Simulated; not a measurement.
**SiH4 (singlet): trial inputs and their diagnosis at distance Si1–H5 = 3.232 Å**

2 inputs are run for SiH4 (singlet) as typed; the log has to tell whether the result can be used and what must change.

Program: an electronic-structure code, Gaussian basis. Level of theory: the settings change from run to run. These are calculated values, not measurements.

22 further runs of the same task are left out: 18 that didn't finish, 4 set aside as unsound or not needed.

### Step 1. The system

The geometry derives from a PBE0/def2-TZVP stationary point (not a proven minimum). One bond is set to the value named and the two fragments are kept rigid.

5 atoms, charge 0, spin multiplicity 1.

Atoms are counted from 1 here; the program's logs count them from 0.

Bond lengths: Si1–H2 1.485 Å, Si1–H3 1.485 Å, Si1–H4 1.485 Å. Angles: H2–Si1–H3 109.5°, H2–Si1–H4 109.5°, H3–Si1–H4 109.5°.

### Step 2. Attempt 1

in.yaml reads:

```yaml
crystal:
  periodic: [false, false, false]
  atoms:
    - {symbol: Si, position_ang: [-0.031709, 0.031761, 0.031513]}
    - {symbol: H, position_ang: [0.824141, 0.890506, 0.888343]}
    - {symbol: H, position_ang: [-0.891260, -0.822663, 0.888958]}
    - {symbol: H, position_ang: [-0.886438, 0.887296, -0.829637]}
    - {symbol: H, position_ang: [1.837092, -1.840141, -1.825740]}
basis:
  gaussian: {orbitals: 6-31G, point_charges: [{charge: 0.50, position_ang: [4.987, -0.284, 0.920]}]}
magnetization: {spin_polarized: false}
hamiltonian: {pseudopotentials: {relativity: none}}
correlation: {method: afqmc, electrons: outside_noble_gas}
```

Started as:

```console
$ dft run in.yaml --threads 1 --pin off --events-out ev --progress --plain --max-ram 2393MiB
```

The program printed:

```text
Error: YAML parse error: error: line 13 column 23: unknown variant `afqmc`, expected one of mp2, rpa, ccsd, ccsd_t, bccd, bccd_t, ccsdt, ccsdt_q, ccsdt_q_b, ccsdtq, fci, sc_nevpt2, fic_nevpt4_sd, fic_mrcisd_q, fic_mrcisd_q_relaxed
  --> <input>:13:23
   |
11 | magnetization: {spin_polarized: false}
12 | hamiltonian: {pseudopotentials: {relativity: none}}
13 | correlation: {method: afqmc, electrons: outside_noble_gas}
   |                       ^ unknown variant `afqmc`, expected one of mp2, rpa, ccsd, ccsd_t, bccd, bccd_t, ccsdt, ccsdt_q, ccsdt_q_b, ccsdtq, fci, sc_nevpt2, fic_nevpt4_sd, fic_mrcisd_q, fic_mrcisd_q_relaxed
```

It took 0.03 s on 1 thread of Arm Neoverse V1, shared host.

What is wrong: The run was refused. The method's name isn't one that the program knows. Fix: name one from the list in the message.

### Step 3. Attempt 2

in.yaml reads:

```yaml
crystal:
  periodic: [false, false, false]
  atoms:
    - {symbol: Si, position_ang: [-0.031709, 0.031761, 0.031513]}
    - {symbol: H, position_ang: [0.824141, 0.890506, 0.888343]}
    - {symbol: H, position_ang: [-0.891260, -0.822663, 0.888958]}
    - {symbol: H, position_ang: [-0.886438, 0.887296, -0.829637]}
    - {symbol: H, position_ang: [1.837092, -1.840141, -1.825740]}
basis:
  gaussian: {orbitals: 6-31G}
correlation: {method: fic_mrcisd_q, electrons: outside_noble_gas, active_space: {window: {electrons: 40, orbitals: 30}}}
scf: {omitted_lower_state_checks: [cluster_reference]}
```

Same command.

The program printed:

```text
Functional definition: HF
  name "HF"
  cite "Fock, Z. Phys. 61, 126 (1930) doi:10.1007/BF01340294"
  parent pbe
  exchange = exact_x
  correlation = 0
these checks for a lower state are left out or cut short: cluster_reference
268 factors; integrals over basis functions are off by at most 1.9e-4 eV
mean field evaluation 1: about -7917.5415 eV, gradient 9.8e0 eV
mean field evaluation 2: about -7917.5399 eV, gradient 9.8e0 eV
mean field evaluation 4: about -7918.1439 eV, gradient 1.2e0 eV
mean field evaluation 8: about -7918.1524 eV, gradient 3.2e-6 eV
mean field evaluation 16: about -7914.2630 eV, gradient 3.0e-4 eV
mean field -7918.15238361 eV, -290.9867329812 hartree, gradient 2.4e-6 eV, S^2 0.000000; 1 other end points of the search recorded, 0 dependent functions left out; unrestricted orbitals would lower it
reference -7918.15238361 eV, -290.9867329812 hartree; 9, 9 occupied and 12, 12 virtual orbitals, 268 factors
Error: 40 electrons in 30 orbitals form no window around the highest filled level of the reference
```

Wall time 0.12 s (1 thread of Arm Neoverse V1, shared host).

What is wrong: The run stopped with an error. The active window can't be built from these electrons and orbitals. Fix: choose counts that fit the spin, the electrons and the basis.

### Step 4. Summary

```tsv
attempt	level	ended	cause	time
1	'afqmc'/6-31G	refused	the method's name isn't one that the program knows	0.03 s
2	MRCISD+Q(40,30)/6-31G	stopped by an error	the active window can't be built from these electrons and orbitals	0.12 s
```

1 refused, 1 stopped by an error.
